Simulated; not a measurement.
**Question.** K (bcc (W type), Im-3m) is relaxed with PBEsol in a plane-wave PAW code. What lattice parameters of the conventional cell result?

**Answer.** a = 5.213 Å.

Measured, for comparison: a (Å) 5.212 [static lattice; 0 K; as given in Gábor I. Csonka, John P. Perdew, Adrienn Ruzsinszky et al., Physical Review B (2009), arXiv:0903.4037] against 5.213. The calculation is for a static lattice.

The PBEsol relaxation kept the symmetry of its start.

Potentials: the earlier of the program's two PAW sets. The files were generated under PBE; for other functionals the program regenerates the frozen cores, and for LDA and PBEsol the local potential too.
